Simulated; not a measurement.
According to HSE06 (plane waves, PAW), MnF2 in the rutile structure (P4_2/mnm) relaxes to a = 4.903 Å, c = 3.307 Å. Mn has 6 nearest neighbours from 2.11 Å (octahedral); F has 3 nearest neighbours from 2.11 Å (trigonal planar).

It is gapped at this level: 4.81 eV (indirect). The valence maximum lies at S and the conduction minimum at Γ. The magnetic state found is antiferromagnetic.

An equation-of-state fit gives a bulk modulus of 87.8 GPa. Bader charges are Mn +1.66, F -0.83 e.

Measured, for comparison: gap (eV) 9.90 [the source doubts the polymorph; temperature not stated; as given in Protik Das, Timur Bazhirov, Journal of Physics Conference Series (2019), arXiv:1808.05325] against 4.81; a (Å) 4.874 [temperature not stated; as given in Cinthia Antunes Corrêa, Karel Výborný, Physical review. B. (2018), arXiv:1805.11339] against 4.903; c (Å) 3.311 [temperature not stated; as given in Cinthia Antunes Corrêa, Karel Výborný, Physical review. B. (2018), arXiv:1805.11339] against 3.307. The calculation is for a static lattice.

Symmetry was held in the HSE06 relaxation, as lowered by the spin order. Spin order of the final state: antiferromagnetic, chosen from 5 collinear starts compared on coarse meshes with r²SCAN (ties went to the first, and starts can fall back to one state), not a proven ground state. Other orbital occupations within this spin state were not tried. The hybrid was solved on a coarse mesh, the path and, where they were found, the r²SCAN edge points; its band edges are the extreme levels among these. Point labels and valley counts follow the cell and symmetry of the run, lower than the named group.

Potentials: the later of the program's two PAW sets.
